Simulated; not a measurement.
With DFT-PBEsol with PAW potentials, CdSe in the zinc blende structure (F-43m) relaxes to a = 6.082 Å. Se has 4 nearest neighbours from 2.63 Å (tetrahedral); Cd has 4 nearest neighbours from 2.63 Å (tetrahedral). Against the elements it lies at -0.57 eV/atom, with no fitted shifts.

It is gapped at this level: 0.48 eV (direct). The valence maximum lies at Γ and the conduction minimum at Γ. The screened hybrid HSE06 puts the gap at 1.55 eV. Gap from PBEsol with spin–orbit coupling: 0.36 eV. Electrons at the band edge weigh 0.048 mₑ (isotropic).

The bulk modulus is 52.1 GPa. The relaxed-ion elastic constants in GPa are C11 = 63.8, C12 = 46.2, C44 = 22.5. The elastic constants imply a Debye temperature near 182 K. Perturbation theory gives ε∞ = 8.25. Born charges are Se -2.24, Cd +2.24 e.

Measured, for comparison: gap (eV) 1.77 [0 K or low temperature; as given in arXiv:1206.3780] against 0.48 (0.36 with spin–orbit coupling); HSE06 1.55; a (Å) 6.077 [room temperature; as given in arXiv:1206.3780] against 6.082. The calculation is for a static lattice.

The cell was relaxed with PBEsol under the symmetry of its start. The references are the lowest solids computed at this level, not always the standard phases. Spin–orbit coupling is left out wherever it is not named.

Potentials: the later of the program's two PAW sets.
